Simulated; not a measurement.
According to the unnamed program at the r²SCAN+D4 level (PAW), WS$_{2}$ in the hexagonal phase (P6_3/mmc; W on 2c, S on 4f) relaxes to a = 3.172 Å, c = 12.552 Å. W has 6 nearest neighbours from 2.41 Å (trigonal prismatic); S has 3 nearest neighbours from 2.41 Å (trigonal pyramidal). Its formation energy from the elements is -0.93 eV/atom, with no fitted shifts.

The Kohn–Sham gap is 1.18 eV (indirect). The valence maximum lies at Γ and the conduction minimum on the K–Γ line, 48 % of the way from K (6 equivalent valleys). HSE06 on the same cell gives 1.60 eV. Gap from r²SCAN+D4 with spin–orbit coupling: 1.12 eV. Electrons at the band edge weigh 0.51, 0.53, 0.59 mₑ (principal values). The hole mass is 0.64, 0.64, 0.74 mₑ (principal values).

The bulk modulus is 36.8 GPa. Bader charges are W +1.46, S -0.73 e.

Measured, for comparison: gap (eV) 1.35 [bulk 2H; room temperature; as given in Carlos M. O. Bastos, Rafael Besse, Juarez L. F. Da Silva et al., Physical Review Materials (2019), arXiv:1903.08112] against 1.18 (1.12 with spin–orbit coupling); HSE06 1.60; a (Å) 3.153 [room temperature; 300 K; as given in arXiv:1605.07067] against 3.172; c (Å) 12.323 [room temperature; 300 K; as given in arXiv:1605.07067] against 12.552. The calculation is for a static lattice.

Symmetry was held in the r²SCAN+D4 relaxation. The run is not spin-polarised. The references are the lowest solids computed at this level, not always the standard phases. Spin–orbit coupling is left out wherever it is not named.

Potentials: the later of the program's two PAW sets.
